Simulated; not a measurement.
Spinel ZnGa₂O₄ was calculated with PBE-D4 (PAW).

Numerical settings: plane-wave cutoff 520 eV, 8×8×8 k mesh, Fermi–Dirac smearing 0.01 eV, scalar-relativistic PAW data made under PBE.

A third-order Birch–Murnaghan fit to the energies gives V0 = 10.499 Å³/atom, B0 = 179 GPa, B′ = 4.5.

```csv
V (Å³/atom),P (GPa)
10.081,[?]
10.291,3.77
10.501,-0.02
10.711,[?]
10.921,-6.46
```

Question: Estimate the withheld pressures from this fit; the answers are the runs' own values.

Answer: 
- 10.081, P (GPa): 8.01
- 10.711, P (GPa): -3.42

The formula P = (3/2) B0 (x^(7/3) − x^(5/3)) [1 + (3/4)(B′ − 4)(x^(2/3) − 1)] with x = V0/V meets the computed pressures within 0.05 GPa when these rounded values are put in.

Shape and atoms are relaxed at each volume.

Measured, for comparison: equilibrium volume per atom 10.34 Å³/atom (temperature not stated, no zero-point or thermal correction; as tabulated in Errandonea et al. (2009), arXiv:1005.0264). Computed (rounded) less measured: equilibrium volume per atom +1.5 %.

Note: the bulk modulus comes from volumes at which shape and atoms were relaxed.

Static lattice: no zero-point or thermal effects.

The result took around 12 core-minutes (rough).

The program is an electronic-structure code.
